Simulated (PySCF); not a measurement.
PySCF input (M06-2X/def2-TZVPD):

```python
from pyscf import gto, scf, dft

mol = gto.M(
    atom='''
    C     0.66635149   -0.08229039    0.02948477
    C    -0.57464739    0.07096549   -0.02542704
    H     1.73846136   -0.21468951    0.07692356
    H    -1.02215701    1.01799782   -0.36525859
    H    -1.26652897   -0.73535889    0.26398866
    ''',
    basis='def2-tzvpd',
    charge=1,
    spin=0,
    verbose=4,
)

mf = dft.RKS(mol, xc='m062x').density_fit(auxbasis='def2-universal-jkfit')
mf.grids.level = 4
mf.conv_tol = 1e-9
mf.max_cycle = 100
mf.max_memory = 1500
mf.kernel()
if not mf.converged:
    mf = mf.newton()
    mf.kernel(mf.make_rdm1())
mf.analyze()
```

Output:

```
PySCF version 2.14.0

[INPUT] verbose = 4
[INPUT] num. atoms = 5
[INPUT] num. electrons = 14
[INPUT] charge = 1
[INPUT] spin (= nelec alpha-beta = 2S) = 0
[INPUT] symmetry False subgroup None
[INPUT] Mole.unit = angstrom
[INPUT] Symbol           X                Y                Z      unit          X                Y                Z       unit  Magmom
[INPUT]  1 C      0.666351490000  -0.082290390000   0.029484770000 AA    1.259221818796  -0.155506299784   0.055718140146 Bohr   0.0
[INPUT]  2 C     -0.574647390000   0.070965490000  -0.025427040000 AA   -1.085926185296   0.134105340396  -0.048050141758 Bohr   0.0
[INPUT]  3 H      1.738461360000  -0.214689510000   0.076923560000 AA    3.285215848539  -0.405704375717   0.145364460927 Bohr   0.0
[INPUT]  4 H     -1.022157010000   1.017997820000  -0.365258590000 AA   -1.931596805204   1.923737075204  -0.690238699745 Bohr   0.0
[INPUT]  5 H     -1.266528970000  -0.735358890000   0.263988660000 AA   -2.393392882127  -1.389626905364   0.498866267391 Bohr   0.0

nuclear repulsion = 29.0045074918271
number of shells = 41
number of NR pGTOs = 137
number of NR cGTOs = 101
basis = def2-tzvpd
ecp = {}

******** <class 'pyscf.df.df_jk.DFRKS'> ********
method = DFRKS
initial guess = minao
damping factor = 0
level_shift factor = 0
DIIS = <class 'pyscf.scf.diis.CDIIS'>
diis_start_cycle = 1
diis_space = 8
diis_damp = 0
SCF conv_tol = 1e-09
SCF conv_tol_grad = None
SCF max_cycles = 100
direct_scf = False
XC library pyscf.dft.libxc version 7.1.2
    S. Lehtola, C. Steigemann, M. J. T. Oliveira, and M. A. L. Marques,  SoftwareX 7, 1–5 (2018)
XC functionals = m062x
    Y. Zhao and D. G. Truhlar,  Theor. Chem. Acc. 120, 215 (2008)
    Y. Zhao and D. G. Truhlar,  Theor. Chem. Acc. 120, 215 (2008)
radial grids:
    Treutler-Ahlrichs [JCP 102, 346 (1995); DOI:10.1063/1.469408] (M4) radial grids

becke partition: Becke, JCP 88, 2547 (1988); DOI:10.1063/1.454033
pruning grids: <function nwchem_prune>
grids dens level: 4
symmetrized grids: False
atomic radii adjust function: <function treutler_atomic_radii_adjust>
small_rho_cutoff = 0
Set gradient conv threshold to 3.16228e-05
Initial guess from minao.
tot grids = 104344
******** <class 'pyscf.df.df.DF'> ********
auxbasis = def2-universal-jkfit
init E= -78.0378922962072
  HOMO = -0.331384391744585  LUMO = -0.147154615519494  gap/eV = 5.01315
cycle= 1 E= -77.5338178760811  delta_E= 0.504  |g|= 0.326  |ddm|= 1.69
  HOMO = -0.714790926377091  LUMO = -0.431278228477627  gap/eV = 7.71477
cycle= 2 E= -77.5338666152465  delta_E= -4.87e-05  |g|= 0.378  |ddm|= 0.539
  HOMO = -0.679828780125568  LUMO = -0.375129532549987  gap/eV = 8.29129
cycle= 3 E= -77.5686484445316  delta_E= -0.0348  |g|= 0.0589  |ddm|= 0.275
  HOMO = -0.666728257972981  LUMO = -0.361659512425835  gap/eV = 8.30134
cycle= 4 E= -77.5695163105273  delta_E= -0.000868  |g|= 0.0166  |ddm|= 0.0803
  HOMO = -0.67095889762642  LUMO = -0.363025099328659  gap/eV = 8.37931
cycle= 5 E= -77.569596903402  delta_E= -8.06e-05  |g|= 0.00344  |ddm|= 0.0243
  HOMO = -0.670123044207241  LUMO = -0.361996020946712  gap/eV = 8.38456
cycle= 6 E= -77.5696055796672  delta_E= -8.68e-06  |g|= 0.00111  |ddm|= 0.0105
  HOMO = -0.670360871437794  LUMO = -0.36200073910064  gap/eV = 8.39091
cycle= 7 E= -77.5696065516727  delta_E= -9.72e-07  |g|= 0.00017  |ddm|= 0.00401
  HOMO = -0.670365669516048  LUMO = -0.361965939022149  gap/eV = 8.39198
cycle= 8 E= -77.5696065751132  delta_E= -2.34e-08  |g|= 1.64e-05  |ddm|= 0.0008
  HOMO = -0.670364423765875  LUMO = -0.361964444303911  gap/eV = 8.39199
cycle= 9 E= -77.5696065751957  delta_E= -8.25e-11  |g|= 1.83e-06  |ddm|= 6.22e-05
  HOMO = -0.670364236581531  LUMO = -0.361964154662576  gap/eV = 8.39199
Extra cycle  E= -77.5696065751956  delta_E= 8.53e-14  |g|= 1.91e-06  |ddm|= 4.41e-06
converged SCF energy = -77.5696065751956
**** SCF Summaries ****
Total Energy =                         -77.569606575195579
Nuclear Repulsion Energy =              29.004507491827130
One-electron Energy =                 -156.032017252028879
Two-electron Energy =                   49.457903185006174
Two-electron Coulomb Energy =           60.983752343980633
DFT Exchange-Correlation Energy =      -11.525849158974463
HOMO-LUMO gap [eV] =                     8.391993677696281
**** MO energy ****
MO #1   energy= -10.9437387440979  occ= 2
MO #2   energy= -10.8526426106178  occ= 2
MO #3   energy= -1.19415723748114  occ= 2
MO #4   energy= -0.96225746954067  occ= 2
MO #5   energy= -0.843375363764803 occ= 2
MO #6   energy= -0.807151636128957 occ= 2
MO #7   energy= -0.670364236581531 occ= 2
MO #8   energy= -0.361964154662576 occ= 0
MO #9   energy= -0.235884090282383 occ= 0
MO #10  energy= -0.155302229698704 occ= 0
MO #11  energy= -0.140657028093908 occ= 0
MO #12  energy= -0.0912533724837323 occ= 0
MO #13  energy= -0.0889321853411079 occ= 0
MO #14  energy= -0.0635782483940623 occ= 0
MO #15  energy= -0.0394373620936661 occ= 0
MO #16  energy= -0.0248058772018484 occ= 0
MO #17  energy= -0.0220235342345772 occ= 0
MO #18  energy= -0.00626826976518453 occ= 0
MO #19  energy= 0.015237888209522  occ= 0
MO #20  energy= 0.0356110924309979 occ= 0
MO #21  energy= 0.0511081470628311 occ= 0
MO #22  energy= 0.0617236802703342 occ= 0
MO #23  energy= 0.0792720619101428 occ= 0
MO #24  energy= 0.0894970913736588 occ= 0
MO #25  energy= 0.0913459501298434 occ= 0
MO #26  energy= 0.104010459302736  occ= 0
MO #27  energy= 0.128641695713674  occ= 0
MO #28  energy= 0.14785484797461   occ= 0
MO #29  energy= 0.169491235239998  occ= 0
MO #30  energy= 0.186993068057321  occ= 0
MO #31  energy= 0.212025420124269  occ= 0
MO #32  energy= 0.214800319202766  occ= 0
MO #33  energy= 0.230281509836589  occ= 0
MO #34  energy= 0.237824371313251  occ= 0
MO #35  energy= 0.250481236441628  occ= 0
MO #36  energy= 0.287254987095363  occ= 0
MO #37  energy= 0.320139367444607  occ= 0
MO #38  energy= 0.367874784721967  occ= 0
MO #39  energy= 0.376729481117543  occ= 0
MO #40  energy= 0.412283973648434  occ= 0
MO #41  energy= 0.425056587875165  occ= 0
MO #42  energy= 0.487985881887711  occ= 0
MO #43  energy= 0.502100941753923  occ= 0
MO #44  energy= 0.512849482474626  occ= 0
MO #45  energy= 0.528428687560288  occ= 0
MO #46  energy= 0.598008625931577  occ= 0
MO #47  energy= 0.626276680675081  occ= 0
MO #48  energy= 0.631983773126112  occ= 0
MO #49  energy= 0.730246325466691  occ= 0
MO #50  energy= 0.816425753845351  occ= 0
MO #51  energy= 0.839152030186987  occ= 0
MO #52  energy= 0.874979513226737  occ= 0
MO #53  energy= 0.901882886453549  occ= 0
MO #54  energy= 0.966135498994454  occ= 0
MO #55  energy= 1.21812091149126   occ= 0
MO #56  energy= 1.24735674284628   occ= 0
MO #57  energy= 1.3775413923698    occ= 0
MO #58  energy= 1.47936186104089   occ= 0
MO #59  energy= 1.52279112641263   occ= 0
MO #60  energy= 1.54282536151825   occ= 0
MO #61  energy= 1.56094794067318   occ= 0
MO #62  energy= 1.64955259512225   occ= 0
MO #63  energy= 1.65011247721226   occ= 0
MO #64  energy= 1.68698693816543   occ= 0
MO #65  energy= 1.69473821167767   occ= 0
MO #66  energy= 1.75304276207584   occ= 0
MO #67  energy= 1.89990632100242   occ= 0
MO #68  energy= 2.0209091284021    occ= 0
MO #69  energy= 2.07317940061322   occ= 0
MO #70  energy= 2.13898742669483   occ= 0
MO #71  energy= 2.29269060138649   occ= 0
MO #72  energy= 2.3071321320006    occ= 0
MO #73  energy= 2.34620474274588   occ= 0
MO #74  energy= 2.42028755526948   occ= 0
MO #75  energy= 2.43161715988247   occ= 0
MO #76  energy= 2.45400683225274   occ= 0
MO #77  energy= 2.46251529842128   occ= 0
MO #78  energy= 2.5049339380166    occ= 0
MO #79  energy= 2.68256287217635   occ= 0
MO #80  energy= 2.68616596013219   occ= 0
MO #81  energy= 2.72331103101714   occ= 0
MO #82  energy= 2.77957971777001   occ= 0
MO #83  energy= 2.80157614438245   occ= 0
MO #84  energy= 2.8650356567441    occ= 0
MO #85  energy= 2.89487212491071   occ= 0
MO #86  energy= 2.9355385181624    occ= 0
MO #87  energy= 2.98095691570591   occ= 0
MO #88  energy= 2.98557827424609   occ= 0
MO #89  energy= 3.32601338171301   occ= 0
MO #90  energy= 3.36136361742326   occ= 0
MO #91  energy= 3.44545574557514   occ= 0
MO #92  energy= 3.47380181668774   occ= 0
MO #93  energy= 3.64779305355193   occ= 0
MO #94  energy= 3.87711017756724   occ= 0
MO #95  energy= 4.22669590692707   occ= 0
MO #96  energy= 4.28356428698216   occ= 0
MO #97  energy= 4.31530298380135   occ= 0
MO #98  energy= 4.43442176387865   occ= 0
MO #99  energy= 4.8936945638871    occ= 0
MO #100 energy= 22.0441860259023   occ= 0
MO #101 energy= 22.5230204158708   occ= 0
 ** Mulliken pop on meta-lowdin orthogonal AOs  **
 ** Mulliken pop  **
pop of  0 C 1s            1.99995
pop of  0 C 2s            1.09465
pop of  0 C 3s            0.00749
pop of  0 C 4s            0.00123
pop of  0 C 5s            0.00058
pop of  0 C 6s            0.00017
pop of  0 C 2px           1.18481
pop of  0 C 2py           0.34347
pop of  0 C 2pz           1.00541
pop of  0 C 3px           0.00699
pop of  0 C 3py           0.00411
pop of  0 C 3pz           0.00150
pop of  0 C 4px           0.00192
pop of  0 C 4py           0.00009
pop of  0 C 4pz           0.00003
pop of  0 C 3dxy          0.00045
pop of  0 C 3dyz          0.00004
pop of  0 C 3dz^2         0.00136
pop of  0 C 3dxz          0.00120
pop of  0 C 3dx2-y2       0.00278
pop of  0 C 4dxy          0.00048
pop of  0 C 4dyz          0.00001
pop of  0 C 4dz^2         0.00011
pop of  0 C 4dxz          0.00029
pop of  0 C 4dx2-y2       0.00027
pop of  0 C 5dxy          0.00034
pop of  0 C 5dyz          0.00001
pop of  0 C 5dz^2         0.00030
pop of  0 C 5dxz          0.00013
pop of  0 C 5dx2-y2       0.00071
pop of  0 C 4f-3          0.00033
pop of  0 C 4f-2          0.00004
pop of  0 C 4f-1          0.00009
pop of  0 C 4f+0          0.00027
pop of  0 C 4f+1          0.00173
pop of  0 C 4f+2          0.00021
pop of  0 C 4f+3          0.00193
pop of  1 C 1s            1.99994
pop of  1 C 2s            1.00783
pop of  1 C 3s            0.00551
pop of  1 C 4s            0.00201
pop of  1 C 5s            0.00050
pop of  1 C 6s            0.00013
pop of  1 C 2px           1.08316
pop of  1 C 2py           1.11886
pop of  1 C 2pz           0.91878
pop of  1 C 3px           0.00753
pop of  1 C 3py           0.00396
pop of  1 C 3pz           0.00112
pop of  1 C 4px           0.00213
pop of  1 C 4py           0.00131
pop of  1 C 4pz           0.00026
pop of  1 C 3dxy          0.00060
pop of  1 C 3dyz          0.00103
pop of  1 C 3dz^2         0.00232
pop of  1 C 3dxz          0.00161
pop of  1 C 3dx2-y2       0.00321
pop of  1 C 4dxy          0.00011
pop of  1 C 4dyz          0.00003
pop of  1 C 4dz^2         0.00014
pop of  1 C 4dxz          0.00022
pop of  1 C 4dx2-y2       0.00022
pop of  1 C 5dxy          0.00010
pop of  1 C 5dyz          0.00011
pop of  1 C 5dz^2         0.00026
pop of  1 C 5dxz          0.00013
pop of  1 C 5dx2-y2       0.00052
pop of  1 C 4f-3          0.00047
pop of  1 C 4f-2          0.00032
pop of  1 C 4f-1          0.00042
pop of  1 C 4f+0          0.00064
pop of  1 C 4f+1          0.00056
pop of  1 C 4f+2          0.00013
pop of  1 C 4f+3          0.00102
pop of  2 H 1s            0.70812
pop of  2 H 2s            0.01127
pop of  2 H 3s            0.00597
pop of  2 H 2px           0.00157
pop of  2 H 2py           0.00025
pop of  2 H 2pz           0.00007
pop of  2 H 3px           0.00121
pop of  2 H 3py           0.00060
pop of  2 H 3pz           0.00037
pop of  3 H 1s            0.70199
pop of  3 H 2s            0.00788
pop of  3 H 3s            0.00408
pop of  3 H 2px           0.00142
pop of  3 H 2py           0.00099
pop of  3 H 2pz           0.00013
pop of  3 H 3px           0.00148
pop of  3 H 3py           0.00068
pop of  3 H 3pz           0.00030
pop of  4 H 1s            0.70199
pop of  4 H 2s            0.00788
pop of  4 H 3s            0.00408
pop of  4 H 2px           0.00167
pop of  4 H 2py           0.00076
pop of  4 H 2pz           0.00010
pop of  4 H 3px           0.00126
pop of  4 H 3py           0.00088
pop of  4 H 3pz           0.00033
 ** Mulliken atomic charges  **
charge of    0C =      0.33456
charge of    1C =     -0.16721
charge of    2H =      0.27056
charge of    3H =      0.28104
charge of    4H =      0.28104

WARN: System has nonzero charge 1; the dipole moment is origin-dependent.
Location of origin: [0. 0. 0.]

Dipole moment(X, Y, Z, Debye):  0.63779, -0.07877,  0.02822
```
